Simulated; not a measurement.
# Polymorphs of ZrP₂

These are results of DFT PBE, scalar-relativistic, plane waves, PAW, not measurements. All cells share a 420 eV cutoff and Γ-centred k meshes spaced at most 0.3 Å⁻¹ (0.19 for metals, 2π included).

These are static lattice energies at zero pressure. Larger cells and other orderings weren't all tried, so the list isn't exhaustive. The k mesh leaves about 4 meV/atom of noise in metals. Weakly bound directions are ill-defined at this level, which has no dispersion term (ZrP2 I4_1/amd). No run is spin-polarised.

| # | started from | space group | atoms | V (Å³/atom) | ΔE (meV/atom) | gap on mesh (eV) |
| --- | --- | --- | --- | --- | --- | --- |
| 1 | database cell | Pnma (No. 62) | 12 | 16.8 | 0 | 0.00 |
| 2 | sites of a reported ZnCl2 cell, changed | I4/mmm (No. 139) | 3 | 17.2 | 258 | 0.00 |
| 3 | ThSi2 type, changed | I4_1/amd (No. 141) | 6 | 20.7 | 390 | 0.00 |
| 4 | marcasite type | Pnnm (No. 58) | 6 | 21.2 | 457 | 0.00 |
| 5 | fluorite type | Fm-3m (No. 225) | 3 | 20.3 | 660 | 0.00 |
| 6 | beta-cristobalite type | Fd-3m (No. 227) | 6 | 62.4 | 1447 | 0.00 |

The lowest structure: Space group Pnma (No. 62), orthorhombic, a = 6.499 Å, b = 3.523 Å, c = 8.804 Å. Around Zr lie 9 P at 2.71–2.82 Å; around P on Wyckoff site c (4 atoms of the primitive cell) lie 5 Zr at 2.72–2.82 Å and 2 P at 2.75 Å (next P at 3.33 Å); around P on Wyckoff site c (4 atoms of the primitive cell) lie 2 P at 2.38 Å, 4 Zr at 2.71–2.75 Å and 2 P at 2.75 Å. Its energy against the elements is -1.02 eV/atom. Formation energies are uncorrected and refer to the lowest elemental structures computed at the same level.

```
Zr P
1.0
     6.49943    0.00000    0.00000
     0.00000    3.52279    0.00000
     0.00000    0.00000    8.80363
Zr P
4 8
Direct
  0.27913 0.25000 0.16296
  0.22087 0.75000 0.66296
  0.77913 0.25000 0.33704
  0.72087 0.75000 0.83704
  0.90334 0.25000 0.64392
  0.59666 0.75000 0.14392
  0.40335 0.25000 0.85608
  0.09666 0.75000 0.35607
  0.88955 0.25000 0.03965
  0.61045 0.75000 0.53965
  0.38955 0.25000 0.46035
  0.11045 0.75000 0.96035
```

The second: Space group I4/mmm (No. 139), tetragonal, a = 3.536 Å, c = 8.238 Å. Zr is coordinated by 8 P at 2.71 Å; P is coordinated by 4 P at 2.50 Å and 4 Zr at 2.71 Å.

Timing: 10 of the runs behind this (inputs of 2 to 12 atoms) needed 5.6 s to 8.5 min of wall time each (median 84 s), on one thread of various Arm Neoverse and Intel Xeon processors (where recorded). Launch command of the longest: `dft run input.yaml --threads 1 --pin off --max-ram 2560MiB --backend cpu --events-out ev --progress --plain --runs-dir out`. Some hosts were shared, so the times are rough. The program was a development build.
